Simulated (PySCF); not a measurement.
# CF4: fields and orbitals, part 3 of 4

For CF4, the scripts below see where an electron leaves and enters, localise its valence orbitals, pull one bond apart with RHF, UHF and CASSCF, compute its lowest excited states and analyse its density (charges, bond critical points, surface potential).

PySCF 2.14.0; Gaussian basis, gas phase. Earlier steps stand in the parts before.

### 7 Excited states (PBE0/def2-svpd)

File input.py:

```python
import numpy as np
from pyscf import gto, scf, dft, tdscf
from pyscf.scf import atom_ks, atom_hf
from scipy.linalg import block_diag

def solve(mol, dm0=None, hcore=None):
    mf = (dft.UKS if mol.spin else dft.RKS)(mol, xc='pbe0')
    mf.grids.level = 3
    mf = mf.density_fit(auxbasis='def2-universal-jkfit')
    mf.conv_tol, mf.max_cycle = 1e-8, 80
    if hcore is not None:
        mf.get_hcore = lambda *args: hcore
    mf.kernel(dm0)
    if not mf.converged:
        mf = mf.newton().run(mf.mo_coeff, mf.mo_occ, max_cycle=30)
    assert mf.converged, 'SCF not converged'
    return mf

mol = gto.M(atom='''
F     -0.75871     0.71349     0.80128
C      0.00002     0.00002    -0.00006
F     -0.75871    -0.71350    -0.80127
F      0.75871     0.80131    -0.71345
F      0.75870    -0.80132     0.71347
''', basis='def2-svpd', charge=0, spin=0, verbose=4)
mf = solve(mol)
td = mf.TDA()
td.nstates, td.singlet, td.conv_tol = 4, True, 1e-5
td.kernel()
td.analyze()
x, y = np.array([p[0] for p in td.xy]), np.array([p[1] + 0 * p[0] for p in td.xy])
f, mu = td.oscillator_strength(), td.transition_dipole()
nto = [td.get_nto(state=i + 1, verbose=4) for i in range(len(td.e))]
# spherically averaged free atoms, for the promolecule
atm = atom_ks.get_atm_nrks(mol, xc='pbe0')
pro = block_diag(*[(atm[a[0]][2] * atm[a[0]][3]) @ atm[a[0]][2].T for a in mol._atom])
np.savez('result.npz', e=td.e, f=f, ok=td.converged, w=[n[0] for n in nto], nto=[n[1] for n in nto], x=x, y=y, c=mf.mo_coeff, occ=mf.mo_occ, eps=mf.mo_energy, pro=pro, mu=mu)
```

On the command line:

```
> OMP_NUM_THREADS=1 python input.py
```

Log:

```text
[ENV] PYSCF_TMPDIR <dir>
[ENV] PYSCF_MAX_MEMORY 1650
[INPUT] verbose = 4
[INPUT] num. atoms = 5
[INPUT] num. electrons = 42
[INPUT] charge = 0
[INPUT] spin (= nelec alpha-beta = 2S) = 0
[INPUT] symmetry False subgroup None
[INPUT] Mole.unit = angstrom
[INPUT] Symbol           X                Y                Z      unit          X                Y                Z       unit  Magmom
[INPUT]  1 F     -0.758710000000   0.713490000000   0.801280000000 AA   -1.433754107969   1.348300692616   1.514199749091 Bohr   0.0
[INPUT]  2 C      0.000020000000   0.000020000000  -0.000060000000 AA    0.000037794522   0.000037794522  -0.000113383567 Bohr   0.0
[INPUT]  3 F     -0.758710000000  -0.713500000000  -0.801270000000 AA   -1.433754107969  -1.348319589877  -1.514180851830 Bohr   0.0
[INPUT]  4 F      0.758710000000   0.801310000000  -0.713450000000 AA    1.433754107969   1.514256440875  -1.348225103571 Bohr   0.0
[INPUT]  5 F      0.758700000000  -0.801320000000   0.713470000000 AA    1.433735210708  -1.514275338136   1.348262898093 Bohr   0.0

nuclear repulsion = 206.833576572225
number of shells = 44
number of NR pGTOs = 162
number of NR cGTOs = 112
basis = def2-svpd
ecp = {}

******** <class 'pyscf.df.df_jk.DFRKS'> ********
method = DFRKS
initial guess = minao
damping factor = 0
level_shift factor = 0
DIIS = <class 'pyscf.scf.diis.CDIIS'>
diis_start_cycle = 1
diis_space = 8
diis_damp = 0
SCF conv_tol = 1e-08
SCF conv_tol_grad = None
SCF max_cycles = 80
direct_scf = False
XC library pyscf.dft.libxc version 7.0.0
    S. Lehtola, C. Steigemann, M. J.T. Oliveira, and M. A.L. Marques.,  SoftwareX 7, 1–5 (2018)
XC functionals = pbe0
    C. Adamo and V. Barone.,  J. Chem. Phys. 110, 6158 (1999)
    M. Ernzerhof and G. E. Scuseria.,  J. Chem. Phys. 110, 5029 (1999)
radial grids:
    Treutler-Ahlrichs [JCP 102, 346 (1995); DOI:10.1063/1.469408] (M4) radial grids

becke partition: Becke, JCP 88, 2547 (1988); DOI:10.1063/1.454033
pruning grids: <function nwchem_prune at 0x7b55b225f600>
grids dens level: 3
symmetrized grids: False
atomic radii adjust function: <function treutler_atomic_radii_adjust at 0x7b55b225fba0>
small_rho_cutoff = 0
Set gradient conv threshold to 0.0001
Initial guess from minao.
tot grids = 71168
******** <class 'pyscf.df.df.DF'> ********
auxbasis = def2-universal-jkfit
init E= -437.58639756504
  HOMO = -0.477555153325944  LUMO = 0.01966951540988  gap/eV = 13.53017
cycle= 1 E= -436.619757159302  delta_E= 0.967  |g|= 0.936  |ddm|= 2.47
  HOMO = -0.438897978849234  LUMO = 0.0233626716957178  gap/eV = 12.57875
cycle= 2 E= -436.493171364088  delta_E= 0.127  |g|= 1.34  |ddm|= 1.55
  HOMO = -0.476780283882699  LUMO = 0.0275656407294047  gap/eV = 13.72395
cycle= 3 E= -436.770448881172  delta_E= -0.277  |g|= 0.0362  |ddm|= 0.914
  HOMO = -0.467168505475234  LUMO = 0.0294396109897828  gap/eV = 13.51340
cycle= 4 E= -436.770621363052  delta_E= -0.000172  |g|= 0.0163  |ddm|= 0.0338
  HOMO = -0.470125240777344  LUMO = 0.0289886219866595  gap/eV = 13.58158
cycle= 5 E= -436.770664304256  delta_E= -4.29e-05  |g|= 0.000853  |ddm|= 0.0106
  HOMO = -0.470044562901216  LUMO = 0.0290022832593002  gap/eV = 13.57976
cycle= 6 E= -436.770664420169  delta_E= -1.16e-07  |g|= 0.000143  |ddm|= 0.000996
  HOMO = -0.470065211030997  LUMO = 0.0289971750534179  gap/eV = 13.58018
cycle= 7 E= -436.770664424093  delta_E= -3.92e-09  |g|= 3.81e-05  |ddm|= 0.000139
  HOMO = -0.470058808924935  LUMO = 0.0289973751764165  gap/eV = 13.58001
Extra cycle  E= -436.770664423852  delta_E= 2.4e-10  |g|= 5.5e-05  |ddm|= 5.58e-05
converged SCF energy = -436.770664423852

******** <class 'pyscf.tdscf.rks.TDA'> for <class 'pyscf.df.df_jk.DFRKS'> ********
nstates = 4 singlet
deg_eia_thresh = 1.000e-03
wfnsym = None
conv_tol = 1e-05
eigh lindep = 1e-12
eigh level_shift = 0
eigh max_cycle = 100

Excitation energies (eV)
[12.20121914 12.20156988 12.2019113  13.48116229]

** Singlet excitation energies and oscillator strengths **
Excited State   1:     12.20122 eV    101.62 nm  f=0.0000
      21 -> 22        0.70084
Excited State   2:     12.20157 eV    101.61 nm  f=0.0000
      20 -> 22       -0.70084
Excited State   3:     12.20191 eV    101.61 nm  f=0.0000
      19 -> 22       -0.70084
Excited State   4:     13.48116 eV     91.97 nm  f=0.1448
      18 -> 22        0.68094

** Transition electric dipole moments (AU) **
state          X           Y           Z        Dip. S.      Osc.
  1         0.0001     -0.0001      0.0000      0.0000      0.0000
  2         0.0001     -0.0001     -0.0000      0.0000      0.0000
  3        -0.0002     -0.0002     -0.0001      0.0000      0.0000
  4         0.4048     -0.5013     -0.1523      0.4384      0.1448

** Transition velocity dipole moments (imaginary part, AU) **
state          X           Y           Z        Dip. S.      Osc.
  1         0.0000     -0.0000      0.0000      0.0000      0.0000
  2         0.0001     -0.0000     -0.0000      0.0000      0.0000
  3        -0.0001     -0.0001     -0.0000      0.0000      0.0000
  4         0.1851     -0.2292     -0.0696      0.0917      0.1234

** Transition magnetic dipole moments (imaginary part, AU) **
state          X           Y           Z
  1        -0.4825     -0.5476      0.3089
  2        -0.2162     -0.2211     -0.7297
  3        -0.5904      0.5285      0.0148
  4         0.0002      0.0001      0.0001
State 1: 12.2012 eV  NTO largest component 0.9900442842316415
    occ-NTO: 0.999983 (MO #21)
    vir-NTO: 0.996127 (MO #22)
State 2: 12.2016 eV  NTO largest component 0.9882280557197238
    occ-NTO: 0.999971 (MO #20)
    vir-NTO: 0.997040 (MO #22)
State 3: 12.2019 eV  NTO largest component 0.9892504789024849
    occ-NTO: 0.999982 (MO #19)
    vir-NTO: 0.996524 (MO #22)
State 4: 13.4812 eV  NTO largest component 0.931173601232693
    occ-NTO: 0.999586 (MO #18)
    vir-NTO: 0.998335 (MO #22)
Spherically averaged atomic KS for {'C', 'F'}

******** <class 'pyscf.scf.atom_ks.AtomSphAverageRKS'> ********
method = AtomSphAverageRKS
initial guess = vsap
damping factor = 0
level_shift factor = 0
diis_start_cycle = 1
diis_space = 12
SCF conv_tol = 1e-09
SCF conv_tol_grad = None
SCF max_cycles = 50
direct_scf = True
direct_scf_tol = 1e-13
XC library pyscf.dft.libxc version 7.0.0
    S. Lehtola, C. Steigemann, M. J.T. Oliveira, and M. A.L. Marques.,  SoftwareX 7, 1–5 (2018)
XC functionals = pbe0
    C. Adamo and V. Barone.,  J. Chem. Phys. 110, 6158 (1999)
    M. Ernzerhof and G. E. Scuseria.,  J. Chem. Phys. 110, 5029 (1999)
radial grids:
    Treutler-Ahlrichs [JCP 102, 346 (1995); DOI:10.1063/1.469408] (M4) radial grids

becke partition: Becke, JCP 88, 2547 (1988); DOI:10.1063/1.454033
pruning grids: <function nwchem_prune at 0x7b55b225f600>
grids dens level: 3
symmetrized grids: False
atomic radii adjust function: <function treutler_atomic_radii_adjust at 0x7b55b225fba0>
User specified grid scheme (100, 434)
small_rho_cutoff = 0
Set gradient conv threshold to 3.16228e-05
tot grids = 25232
init E= 107.383554940476
cycle= 1 E= 107.381768243865  delta_E= -0.00179  |g|=    0  |ddm|= 0.196
cycle= 2 E= 107.381873477911  delta_E= 0.000105  |g|=    0  |ddm|= 0.164
cycle= 3 E= 107.37744053188  delta_E= -0.00443  |g|=    0  |ddm|= 0.0822
cycle= 4 E= 107.377440530341  delta_E= -1.54e-09  |g|=    0  |ddm|= 0.000262
cycle= 5 E= 107.377440522343  delta_E= -8e-09  |g|=    0  |ddm|= 0.00011
cycle= 6 E= 107.377440522342  delta_E= -1.15e-12  |g|=    0  |ddm|= 9.3e-07
Extra cycle  E= 107.377440522342  delta_E= -7.96e-13  |g|=    0  |ddm|= 1.95e-06
Atomic HF for atom  F  converged. SCF energy = 107.377440522342

******** <class 'pyscf.scf.atom_ks.AtomSphAverageRKS'> ********
method = AtomSphAverageRKS
initial guess = vsap
damping factor = 0
level_shift factor = 0
diis_start_cycle = 1
diis_space = 12
SCF conv_tol = 1e-09
SCF conv_tol_grad = None
SCF max_cycles = 50
direct_scf = True
direct_scf_tol = 1e-13
XC library pyscf.dft.libxc version 7.0.0
    S. Lehtola, C. Steigemann, M. J.T. Oliveira, and M. A.L. Marques.,  SoftwareX 7, 1–5 (2018)
XC functionals = pbe0
    C. Adamo and V. Barone.,  J. Chem. Phys. 110, 6158 (1999)
    M. Ernzerhof and G. E. Scuseria.,  J. Chem. Phys. 110, 5029 (1999)
radial grids:
    Treutler-Ahlrichs [JCP 102, 346 (1995); DOI:10.1063/1.469408] (M4) radial grids

becke partition: Becke, JCP 88, 2547 (1988); DOI:10.1063/1.454033
pruning grids: <function nwchem_prune at 0x7b55b225f600>
grids dens level: 3
symmetrized grids: False
atomic radii adjust function: <function treutler_atomic_radii_adjust at 0x7b55b225fba0>
User specified grid scheme (100, 434)
small_rho_cutoff = 0
Set gradient conv threshold to 3.16228e-05
tot grids = 24752
init E= 169.225741846853
cycle= 1 E= 169.206641080152  delta_E= -0.0191  |g|=    0  |ddm|= 0.51
cycle= 2 E= 169.202458400459  delta_E= -0.00418  |g|=    0  |ddm|= 0.257
cycle= 3 E= 169.201101023896  delta_E= -0.00136  |g|=    0  |ddm|= 0.124
cycle= 4 E= 169.200868643163  delta_E= -0.000232  |g|=    0  |ddm|= 0.0592
cycle= 5 E= 169.200793608595  delta_E= -7.5e-05  |g|=    0  |ddm|= 0.0294
cycle= 6 E= 169.200780942438  delta_E= -1.27e-05  |g|=    0  |ddm|= 0.0138
cycle= 7 E= 169.200776871298  delta_E= -4.07e-06  |g|=    0  |ddm|= 0.00687
cycle= 8 E= 169.200776181078  delta_E= -6.9e-07  |g|=    0  |ddm|= 0.00321
cycle= 9 E= 169.200775959474  delta_E= -2.22e-07  |g|=    0  |ddm|= 0.0016
cycle= 10 E= 169.200775921862  delta_E= -3.76e-08  |g|=    0  |ddm|= 0.000749
cycle= 11 E= 169.20077590979  delta_E= -1.21e-08  |g|=    0  |ddm|= 0.000374
cycle= 12 E= 169.20077590774  delta_E= -2.05e-09  |g|=    0  |ddm|= 0.000175
cycle= 13 E= 169.200775906945  delta_E= -7.95e-10  |g|=    0  |ddm|= 5.16e-05
Extra cycle  E= 169.200775906931  delta_E= -1.32e-11  |g|=    0  |ddm|= 1.4e-05
Atomic HF for atom  C  converged. SCF energy = 169.200775906931
```

Wall time 59 s (1 thread of Intel Xeon Platinum 8259CL at 2.50GHz (Skylake/Cascade Lake), shared host); peak memory 0.55 GiB.

### 8 What the saved matrices give

TDA singlet states:

```csv
state,energy (eV),f,leading pair's weight
S1,12.20,0.000,0.99
S2,12.20,0.000,0.99
S3,12.20,0.000,0.99
S4,13.48,0.145,0.93
```

[end of part 3 of 4]
